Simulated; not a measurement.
# AlNaH (doublet): B3LYP, wB97M-V over a scan of the distance Al1–H3, cc-pVDZ

Aim: run AlNaH (doublet) with these functionals over a scan of the distance Al1–H3, and hold them against the top wave-function level at the same points.

The runs use an electronic-structure code, Gaussian basis; cc-pVDZ, all electrons in the functionals.

Plan: B3LYP, wB97M-V, at 1.321 Å; 1.453 Å; 1.640 Å; 1.833 Å; 1.981 Å; 2.216 Å; 2.682 Å; 3.100 Å; 3.619 Å; 4.461 Å; 5.520 Å.

35 further runs of the same task are left out: 22 for a known fault of the program, 10 that didn't finish, 3 set aside as unsound or not needed.

**1. The system**

The geometry derives from a PBE0/def2-TZVP stationary point (not a proven minimum). One bond is set to the value named and the two fragments are kept rigid.

3 atoms, charge 0, spin multiplicity 2.

Atoms are counted from 1 here; the program's logs count them from 0.

Bond lengths: Al1–H3 1.640 Å.

No dispersion term is added; wB97M-V holds VV10 nonlocal correlation. B3LYP takes the VWN-RPA correlation.

The geometry shown and the zero of energy belong to the point 1.640 Å. The yardstick, FCI, and other wave-function levels (R restricted, U unrestricted, valence and pair active spaces) come from earlier runs.

**2. B3LYP, 1.321 Å**

The input, in.yaml:

```yaml
crystal:
  periodic: [false, false, false]
  atoms:
    - {symbol: Al, position_ang: [0.000000, -0.407422, 0.729636]}
    - {symbol: Na, position_ang: [0.000000, -0.249365, -2.241896]}
    - {symbol: H, position_ang: [0.000000, 0.656787, 1.512259]}
basis:
  gaussian: {orbitals: cc-pVDZ}
magnetization: {spin_polarized: true, initial_magnetization: 1}
hamiltonian: {xc: {name: B3LYP}}
```

Command:

```bash
dft run in.yaml --threads 1 --pin off --events-out ev --progress --plain --max-ram 2393MiB
```

The log of the run:

```text
Functional definition: B3LYP
  name "B3LYP"
  cite "Stephens, Devlin, Chabalowski & Frisch, J. Phys. Chem. 98, 11623 (1994) doi:10.1021/j100096a001"
  cite "Becke, Phys. Rev. A 38, 3098 (1988) doi:10.1103/PhysRevA.38.3098"
  cite "Lee, Yang & Parr, Phys. Rev. B 37, 785 (1988) doi:10.1103/PhysRevB.37.785"
  cite "Vosko, Wilk & Nusair, Can. J. Phys. 58, 1200 (1980) doi:10.1139/p80-159"
  parameter a0 = 0.2
  parameter ax = 0.72
  parameter ac = 0.81
  exchange = (1 - a0 - ax)*slater_x + ax*b88_x + a0*exact_x
  correlation = (1 - ac)*vwn_rpa_c + ac*lyp_c
391 factors; integrals over basis functions are off by at most 1.0e-3 eV
mean field evaluation 1: about -11026.8166 eV, gradient 9.4e0 eV
mean field evaluation 2: about -11026.3108 eV, gradient 9.6e0 eV
mean field evaluation 4: about -11028.0221 eV, gradient 5.7e-1 eV
mean field evaluation 8: about -11028.0418 eV, gradient 5.4e-2 eV
mean field evaluation 16: about -11028.0420 eV, gradient 3.2e-4 eV
mean field evaluation 32: about -11027.3618 eV, gradient 2.9e-5 eV
mean field -11028.04198209 eV, -405.2730677665 hartree, gradient 2.9e-5 eV, S^2 0.760595; 5 other end points of the search recorded, 0 dependent functions left out
reference -11028.04220091 eV, -405.2730758079 hartree; 13, 12 occupied and 28, 29 virtual orbitals, 391 factors
Total energy: -11028.04220091 eV, -405.2730758079 hartree
```

It took 3.6 s on 1 thread of AMD EPYC 7B13, shared host.

From the report: ⟨S²⟩ of the determinant 0.761 (pure doublet: 0.75).

**3. B3LYP, 1.453 Å**

The input, in.yaml:

```yaml
crystal:
  periodic: [false, false, false]
  atoms:
    - {symbol: Al, position_ang: [0.000000, -0.094422, 1.323032]}
    - {symbol: Na, position_ang: [0.000000, 0.063635, -1.648500]}
    - {symbol: H, position_ang: [0.000000, 1.076128, 2.183858]}
basis:
  gaussian: {orbitals: cc-pVDZ}
magnetization: {spin_polarized: true, initial_magnetization: 1}
hamiltonian: {xc: {name: B3LYP}}
```

Same command.

The log of the run, shortened:

```text
Functional definition: B3LYP
  name "B3LYP"
  cite "Stephens, Devlin, Chabalowski & Frisch, J. Phys. Chem. 98, 11623 (1994) doi:10.1021/j100096a001"
  cite "Becke, Phys. Rev. A 38, 3098 (1988) doi:10.1103/PhysRevA.38.3098"
  cite "Lee, Yang & Parr, Phys. Rev. B 37, 785 (1988) doi:10.1103/PhysRevB.37.785"
  cite "Vosko, Wilk & Nusair, Can. J. Phys. 58, 1200 (1980) doi:10.1139/p80-159"
[...]
391 factors; integrals over basis functions are off by at most 9.7e-4 eV
[...]
mean field -11028.65076447 eV, -405.2954401063 hartree, gradient 3.9e-5 eV, S^2 0.760059; 5 other end points of the search recorded, 0 dependent functions left out
reference -11028.65098477 eV, -405.2954482023 hartree; 13, 12 occupied and 28, 29 virtual orbitals, 391 factors
Total energy: -11028.65098477 eV, -405.2954482023 hartree
```

It took 3.5 s on 1 thread of AMD EPYC 7B13, shared host.

From the report: ⟨S²⟩ of the determinant 0.760 (pure doublet: 0.75).

**4. B3LYP, 1.640 Å**

The input, in.yaml:

```yaml
crystal:
  periodic: [false, false, false]
  atoms:
    - {symbol: Al, position_ang: [0.000000, -0.097406, 1.320837]}
    - {symbol: Na, position_ang: [0.000000, 0.060651, -1.650695]}
    - {symbol: H, position_ang: [0.000000, 1.224099, 2.292676]}
basis:
  gaussian: {orbitals: cc-pVDZ}
magnetization: {spin_polarized: true, initial_magnetization: 1}
hamiltonian: {xc: {name: B3LYP}}
```

Same command.

The log of the run, shortened:

```text
Functional definition: B3LYP
  name "B3LYP"
  cite "Stephens, Devlin, Chabalowski & Frisch, J. Phys. Chem. 98, 11623 (1994) doi:10.1021/j100096a001"
  cite "Becke, Phys. Rev. A 38, 3098 (1988) doi:10.1103/PhysRevA.38.3098"
  cite "Lee, Yang & Parr, Phys. Rev. B 37, 785 (1988) doi:10.1103/PhysRevB.37.785"
  cite "Vosko, Wilk & Nusair, Can. J. Phys. 58, 1200 (1980) doi:10.1139/p80-159"
[...]
391 factors; integrals over basis functions are off by at most 1.1e-3 eV
[...]
mean field -11028.90686421 eV, -405.3048515981 hartree, gradient 3.4e-5 eV, S^2 0.759141; 5 other end points of the search recorded, 0 dependent functions left out
reference -11028.90708625 eV, -405.3048597580 hartree; 13, 12 occupied and 28, 29 virtual orbitals, 391 factors
Total energy: -11028.90708625 eV, -405.3048597580 hartree
```

Run time: 3.3 s. Hardware: 1 thread of AMD EPYC 7B13, shared host.

From the report: ⟨S²⟩ of the determinant 0.759 (pure doublet: 0.75).

**5. B3LYP, 1.833 Å**

The input, in.yaml:

```yaml
crystal:
  periodic: [false, false, false]
  atoms:
    - {symbol: Al, position_ang: [0.000000, -0.100474, 1.318581]}
    - {symbol: Na, position_ang: [0.000000, 0.057583, -1.652951]}
    - {symbol: H, position_ang: [0.000000, 1.376207, 2.404537]}
basis:
  gaussian: {orbitals: cc-pVDZ}
magnetization: {spin_polarized: true, initial_magnetization: 1}
hamiltonian: {xc: {name: B3LYP}}
```

Same command.

The log of the run, shortened:

```text
Functional definition: B3LYP
  name "B3LYP"
  cite "Stephens, Devlin, Chabalowski & Frisch, J. Phys. Chem. 98, 11623 (1994) doi:10.1021/j100096a001"
  cite "Becke, Phys. Rev. A 38, 3098 (1988) doi:10.1103/PhysRevA.38.3098"
  cite "Lee, Yang & Parr, Phys. Rev. B 37, 785 (1988) doi:10.1103/PhysRevB.37.785"
  cite "Vosko, Wilk & Nusair, Can. J. Phys. 58, 1200 (1980) doi:10.1139/p80-159"
[...]
391 factors; integrals over basis functions are off by at most 1.2e-3 eV
[...]
mean field -11028.78028583 eV, -405.3001999284 hartree, gradient 4.1e-5 eV, S^2 0.758140; 4 other end points of the search recorded, 0 dependent functions left out
reference -11028.78050920 eV, -405.3002081372 hartree; 13, 12 occupied and 28, 29 virtual orbitals, 391 factors
Total energy: -11028.78050920 eV, -405.3002081372 hartree
```

Wall time 3.4 s (1 thread of AMD EPYC 7B13, shared host).

From the report: ⟨S²⟩ of the determinant 0.758 (pure doublet: 0.75).

From 1.640 Å: +0.127 eV.

**6. B3LYP, 1.981 Å**

The input, in.yaml:

```yaml
crystal:
  periodic: [false, false, false]
  atoms:
    - {symbol: Al, position_ang: [0.000000, -0.102832, 1.316847]}
    - {symbol: Na, position_ang: [0.000000, 0.055225, -1.654685]}
    - {symbol: H, position_ang: [0.000000, 1.493080, 2.490486]}
basis:
  gaussian: {orbitals: cc-pVDZ}
magnetization: {spin_polarized: true, initial_magnetization: 1}
hamiltonian: {xc: {name: B3LYP}}
```

The command is unchanged.

The log of the run, shortened:

```text
Functional definition: B3LYP
  name "B3LYP"
  cite "Stephens, Devlin, Chabalowski & Frisch, J. Phys. Chem. 98, 11623 (1994) doi:10.1021/j100096a001"
  cite "Becke, Phys. Rev. A 38, 3098 (1988) doi:10.1103/PhysRevA.38.3098"
  cite "Lee, Yang & Parr, Phys. Rev. B 37, 785 (1988) doi:10.1103/PhysRevB.37.785"
  cite "Vosko, Wilk & Nusair, Can. J. Phys. 58, 1200 (1980) doi:10.1139/p80-159"
[...]
391 factors; integrals over basis functions are off by at most 1.2e-3 eV
[...]
mean field -11028.55483203 eV, -405.2919146542 hartree, gradient 3.0e-5 eV, S^2 0.757419; 4 other end points of the search recorded, 0 dependent functions left out
reference -11028.55505673 eV, -405.2919229116 hartree; 13, 12 occupied and 28, 29 virtual orbitals, 391 factors
Total energy: -11028.55505673 eV, -405.2919229116 hartree
```

Wall time 3.4 s (1 thread of AMD EPYC 7B13, shared host).

From the report: ⟨S²⟩ of the determinant 0.757 (pure doublet: 0.75).

From 1.640 Å: +0.352 eV.

**7. B3LYP, 2.216 Å**

The input, in.yaml:

```yaml
crystal:
  periodic: [false, false, false]
  atoms:
    - {symbol: Al, position_ang: [0.000000, -0.106575, 1.314094]}
    - {symbol: Na, position_ang: [0.000000, 0.051482, -1.657438]}
    - {symbol: H, position_ang: [0.000000, 1.678655, 2.626958]}
basis:
  gaussian: {orbitals: cc-pVDZ}
magnetization: {spin_polarized: true, initial_magnetization: 1}
hamiltonian: {xc: {name: B3LYP}}
```

The command is unchanged.

The log of the run, shortened:

```text
Functional definition: B3LYP
  name "B3LYP"
  cite "Stephens, Devlin, Chabalowski & Frisch, J. Phys. Chem. 98, 11623 (1994) doi:10.1021/j100096a001"
  cite "Becke, Phys. Rev. A 38, 3098 (1988) doi:10.1103/PhysRevA.38.3098"
  cite "Lee, Yang & Parr, Phys. Rev. B 37, 785 (1988) doi:10.1103/PhysRevB.37.785"
  cite "Vosko, Wilk & Nusair, Can. J. Phys. 58, 1200 (1980) doi:10.1139/p80-159"
[...]
391 factors; integrals over basis functions are off by at most 1.2e-3 eV
[...]
mean field -11028.11012443 eV, -405.2755719513 hartree, gradient 4.0e-5 eV, S^2 0.756535; 5 other end points of the search recorded, 0 dependent functions left out
reference -11028.11035207 eV, -405.2755803168 hartree; 13, 12 occupied and 28, 29 virtual orbitals, 391 factors
Total energy: -11028.11035207 eV, -405.2755803168 hartree
```

Wall time 3.6 s (1 thread of AMD EPYC 7B13, shared host).

From the report: ⟨S²⟩ of the determinant 0.757 (pure doublet: 0.75).

From 1.640 Å: +0.797 eV.

**8. B3LYP, 2.682 Å**

The input, in.yaml:

```yaml
crystal:
  periodic: [false, false, false]
  atoms:
    - {symbol: Al, position_ang: [0.000000, -0.113997, 1.308636]}
    - {symbol: Na, position_ang: [0.000000, 0.044060, -1.662896]}
    - {symbol: H, position_ang: [0.000000, 2.046646, 2.897580]}
basis:
  gaussian: {orbitals: cc-pVDZ}
magnetization: {spin_polarized: true, initial_magnetization: 1}
hamiltonian: {xc: {name: B3LYP}}
```

The command is unchanged.

The log of the run, shortened:

```text
Functional definition: B3LYP
  name "B3LYP"
  cite "Stephens, Devlin, Chabalowski & Frisch, J. Phys. Chem. 98, 11623 (1994) doi:10.1021/j100096a001"
  cite "Becke, Phys. Rev. A 38, 3098 (1988) doi:10.1103/PhysRevA.38.3098"
  cite "Lee, Yang & Parr, Phys. Rev. B 37, 785 (1988) doi:10.1103/PhysRevB.37.785"
  cite "Vosko, Wilk & Nusair, Can. J. Phys. 58, 1200 (1980) doi:10.1139/p80-159"
[...]
391 factors; integrals over basis functions are off by at most 7.0e-4 eV
[...]
mean field -11027.23420285 eV, -405.2433824269 hartree, gradient 1.1e-5 eV, S^2 0.777491; 8 other end points of the search recorded, 0 dependent functions left out
reference -11027.23443699 eV, -405.2433910315 hartree; 13, 12 occupied and 28, 29 virtual orbitals, 391 factors
Total energy: -11027.23443699 eV, -405.2433910315 hartree
```

It took 4.4 s on 1 thread of AMD EPYC 7B13, shared host.

From the report: ⟨S²⟩ of the determinant 0.777 (pure doublet: 0.75).

From 1.640 Å: +1.673 eV.

**9. B3LYP, 3.100 Å**

The input, in.yaml:

```yaml
crystal:
  periodic: [false, false, false]
  atoms:
    - {symbol: Al, position_ang: [0.000000, -0.120655, 1.303740]}
    - {symbol: Na, position_ang: [0.000000, 0.037402, -1.667792]}
    - {symbol: H, position_ang: [0.000000, 2.376733, 3.140327]}
basis:
  gaussian: {orbitals: cc-pVDZ}
magnetization: {spin_polarized: true, initial_magnetization: 1}
hamiltonian: {xc: {name: B3LYP}}
```

Launched as before.

The log of the run, shortened:

```text
Functional definition: B3LYP
  name "B3LYP"
  cite "Stephens, Devlin, Chabalowski & Frisch, J. Phys. Chem. 98, 11623 (1994) doi:10.1021/j100096a001"
  cite "Becke, Phys. Rev. A 38, 3098 (1988) doi:10.1103/PhysRevA.38.3098"
  cite "Lee, Yang & Parr, Phys. Rev. B 37, 785 (1988) doi:10.1103/PhysRevB.37.785"
  cite "Vosko, Wilk & Nusair, Can. J. Phys. 58, 1200 (1980) doi:10.1139/p80-159"
[...]
391 factors; integrals over basis functions are off by at most 5.2e-4 eV
[...]
mean field -11026.69801057 eV, -405.2236777241 hartree, gradient 1.9e-5 eV, S^2 0.970550; 9 other end points of the search recorded, 0 dependent functions left out
reference -11026.69824820 eV, -405.2236864569 hartree; 13, 12 occupied and 28, 29 virtual orbitals, 391 factors
Total energy: -11026.69824820 eV, -405.2236864569 hartree
```

Wall time 4.6 s (1 thread of AMD EPYC 7B13, shared host).

From the report: ⟨S²⟩ of the determinant 0.971 (pure doublet: 0.75).

From 1.640 Å: +2.209 eV.

**10. B3LYP, 3.619 Å**

The input, in.yaml:

```yaml
crystal:
  periodic: [false, false, false]
  atoms:
    - {symbol: Al, position_ang: [0.000000, -0.128922, 1.297660]}
    - {symbol: Na, position_ang: [0.000000, 0.029135, -1.673872]}
    - {symbol: H, position_ang: [0.000000, 2.786577, 3.441728]}
basis:
  gaussian: {orbitals: cc-pVDZ}
magnetization: {spin_polarized: true, initial_magnetization: 1}
hamiltonian: {xc: {name: B3LYP}}
```

Launched as before.

The log of the run, shortened:

```text
Functional definition: B3LYP
  name "B3LYP"
  cite "Stephens, Devlin, Chabalowski & Frisch, J. Phys. Chem. 98, 11623 (1994) doi:10.1021/j100096a001"
  cite "Becke, Phys. Rev. A 38, 3098 (1988) doi:10.1103/PhysRevA.38.3098"
  cite "Lee, Yang & Parr, Phys. Rev. B 37, 785 (1988) doi:10.1103/PhysRevB.37.785"
  cite "Vosko, Wilk & Nusair, Can. J. Phys. 58, 1200 (1980) doi:10.1139/p80-159"
[...]
392 factors; integrals over basis functions are off by at most 5.2e-4 eV
[...]
mean field -11026.37208489 eV, -405.2117001761 hartree, gradient 9.9e-6 eV, S^2 1.079047; 13 other end points of the search recorded, 0 dependent functions left out
reference -11026.37233201 eV, -405.2117092578 hartree; 13, 12 occupied and 28, 29 virtual orbitals, 392 factors
Total energy: -11026.37233201 eV, -405.2117092578 hartree
```

Wall time 14 s (1 thread of AMD EPYC 7B13, shared host).

From the report: ⟨S²⟩ of the determinant 1.079 (pure doublet: 0.75).

From 1.640 Å: +2.535 eV.

**11. B3LYP, 4.461 Å**

The input, in.yaml:

```yaml
crystal:
  periodic: [false, false, false]
  atoms:
    - {symbol: Al, position_ang: [0.000000, -0.142333, 1.287797]}
    - {symbol: Na, position_ang: [0.000000, 0.015724, -1.683735]}
    - {symbol: H, position_ang: [0.000000, 3.451489, 3.930706]}
basis:
  gaussian: {orbitals: cc-pVDZ}
magnetization: {spin_polarized: true, initial_magnetization: 1}
hamiltonian: {xc: {name: B3LYP}}
```

Same command.

The log of the run, shortened:

```text
Functional definition: B3LYP
  name "B3LYP"
  cite "Stephens, Devlin, Chabalowski & Frisch, J. Phys. Chem. 98, 11623 (1994) doi:10.1021/j100096a001"
  cite "Becke, Phys. Rev. A 38, 3098 (1988) doi:10.1103/PhysRevA.38.3098"
  cite "Lee, Yang & Parr, Phys. Rev. B 37, 785 (1988) doi:10.1103/PhysRevB.37.785"
  cite "Vosko, Wilk & Nusair, Can. J. Phys. 58, 1200 (1980) doi:10.1139/p80-159"
[...]
392 factors; integrals over basis functions are off by at most 5.2e-4 eV
[...]
mean field -11026.17112718 eV, -405.2043151166 hartree, gradient 6.5e-6 eV, S^2 1.105420; 15 other end points of the search recorded, 0 dependent functions left out
reference -11026.17138934 eV, -405.2043247510 hartree; 13, 12 occupied and 28, 29 virtual orbitals, 392 factors
Total energy: -11026.17138934 eV, -405.2043247510 hartree
```

It took 14 s on 1 thread of AMD EPYC 7B13, shared host.

From the report: ⟨S²⟩ of the determinant 1.105 (pure doublet: 0.75).

From 1.640 Å: +2.736 eV.

**12. B3LYP, 5.520 Å**

The input, in.yaml:

```yaml
crystal:
  periodic: [false, false, false]
  atoms:
    - {symbol: Al, position_ang: [0.000000, -0.159201, 1.275393]}
    - {symbol: Na, position_ang: [0.000000, -0.001144, -1.696139]}
    - {symbol: H, position_ang: [0.000000, 4.287761, 4.545703]}
basis:
  gaussian: {orbitals: cc-pVDZ}
magnetization: {spin_polarized: true, initial_magnetization: 1}
hamiltonian: {xc: {name: B3LYP}}
```

Same command.

The log of the run, shortened:

```text
Functional definition: B3LYP
  name "B3LYP"
  cite "Stephens, Devlin, Chabalowski & Frisch, J. Phys. Chem. 98, 11623 (1994) doi:10.1021/j100096a001"
  cite "Becke, Phys. Rev. A 38, 3098 (1988) doi:10.1103/PhysRevA.38.3098"
  cite "Lee, Yang & Parr, Phys. Rev. B 37, 785 (1988) doi:10.1103/PhysRevB.37.785"
  cite "Vosko, Wilk & Nusair, Can. J. Phys. 58, 1200 (1980) doi:10.1139/p80-159"
[...]
392 factors; integrals over basis functions are off by at most 5.2e-4 eV
[...]
mean field -11026.11644188 eV, -405.2023054688 hartree, gradient 4.0e-6 eV, S^2 1.115139; 8 other end points of the search recorded, 0 dependent functions left out
reference -11026.11671990 eV, -405.2023156860 hartree; 13, 12 occupied and 28, 29 virtual orbitals, 392 factors
Total energy: -11026.11671990 eV, -405.2023156860 hartree
```

It took 22 s on 1 thread of AMD EPYC 7B13, shared host.

From the report: ⟨S²⟩ of the determinant 1.115 (pure doublet: 0.75).

From 1.640 Å: +2.790 eV.

**13. wB97M-V, 1.321 Å**

The input, in.yaml:

```yaml
crystal:
  periodic: [false, false, false]
  atoms:
    - {symbol: Al, position_ang: [0.000000, -0.407422, 0.729636]}
    - {symbol: Na, position_ang: [0.000000, -0.249365, -2.241896]}
    - {symbol: H, position_ang: [0.000000, 0.656787, 1.512259]}
basis:
  gaussian: {orbitals: cc-pVDZ}
magnetization: {spin_polarized: true, initial_magnetization: 1}
hamiltonian: {xc: {name: wB97M-V}}
output: {orbitals: {seedname: orbitals}}
```

Launched as before.

The log of the run, shortened:

```text
Functional definition: wB97M-V
  name "wB97M-V"
  cite "Mardirossian & Head-Gordon, J. Chem. Phys. 144, 214110 (2016) doi:10.1063/1.4952647"
  cite "Becke, J. Chem. Phys. 107, 8554 (1997) doi:10.1063/1.475007"
  cite "Vydrov & Van Voorhis, J. Chem. Phys. 133, 244103 (2010) doi:10.1063/1.3521275"
  # Of w^i u^j: cxij and so on, Table III.
[...]
  gx(w, u) = 1 - cx + cx01*u + cx10*w
  gss(w, u) = css00 + css04*u^4 + css10*w + css20*w^2 + css43*w^4*u^3
  gos(w, u) = cos00 + cos10*w + (cos20 + cos21*u)*w^2 + (cos60 + cos61*u)*w^6
[...]
      + integral(e_c_pw_mod_opposite_spin*gos(b97_w_opposite, b97_u_opposite)) + vv10(b, c)
391 factors; integrals over basis functions are off by at most 1.0e-3 eV
177 factors; integrals over basis functions are off by at most 3.2e-5 eV
[...]
mean field -11025.90280934 eV, -405.1944546177 hartree, gradient 3.6e-5 eV, S^2 0.760632; 3 other end points of the search recorded, 0 dependent functions left out
reference -11025.90285613 eV, -405.1944563376 hartree; 13, 12 occupied and 28, 29 virtual orbitals, 391 factors
Total energy: -11025.90285613 eV, -405.1944563376 hartree
```

Wall time 12 s (1 thread of AMD EPYC 7B13, shared host); peak memory 0.26 GiB.

From the report: ⟨S²⟩ of the determinant 0.761 (pure doublet: 0.75).

**14. wB97M-V, 1.453 Å**

The input, in.yaml:

```yaml
crystal:
  periodic: [false, false, false]
  atoms:
    - {symbol: Al, position_ang: [0.000000, -0.094422, 1.323032]}
    - {symbol: Na, position_ang: [0.000000, 0.063635, -1.648500]}
    - {symbol: H, position_ang: [0.000000, 1.076128, 2.183858]}
basis:
  gaussian: {orbitals: cc-pVDZ}
magnetization: {spin_polarized: true, initial_magnetization: 1}
hamiltonian: {xc: {name: wB97M-V}}
output: {orbitals: {seedname: orbitals}}
```

Launched as before.

The log of the run, shortened:

```text
Functional definition: wB97M-V
  name "wB97M-V"
  cite "Mardirossian & Head-Gordon, J. Chem. Phys. 144, 214110 (2016) doi:10.1063/1.4952647"
  cite "Becke, J. Chem. Phys. 107, 8554 (1997) doi:10.1063/1.475007"
  cite "Vydrov & Van Voorhis, J. Chem. Phys. 133, 244103 (2010) doi:10.1063/1.3521275"
  # Of w^i u^j: cxij and so on, Table III.
[...]
  gx(w, u) = 1 - cx + cx01*u + cx10*w
  gss(w, u) = css00 + css04*u^4 + css10*w + css20*w^2 + css43*w^4*u^3
  gos(w, u) = cos00 + cos10*w + (cos20 + cos21*u)*w^2 + (cos60 + cos61*u)*w^6
[...]
      + integral(e_c_pw_mod_opposite_spin*gos(b97_w_opposite, b97_u_opposite)) + vv10(b, c)
391 factors; integrals over basis functions are off by at most 9.7e-4 eV
177 factors; integrals over basis functions are off by at most 3.2e-5 eV
[...]
mean field -11026.50937364 eV, -405.2167454446 hartree, gradient 1.7e-5 eV, S^2 0.760859; 3 other end points of the search recorded, 0 dependent functions left out
reference -11026.50942038 eV, -405.2167471624 hartree; 13, 12 occupied and 28, 29 virtual orbitals, 391 factors
Total energy: -11026.50942038 eV, -405.2167471624 hartree
```

It took 9.5 s on 1 thread of AMD EPYC 7B13, shared host; peak memory 0.26 GiB.

From the report: ⟨S²⟩ of the determinant 0.761 (pure doublet: 0.75).

[end of part 1 of 2]
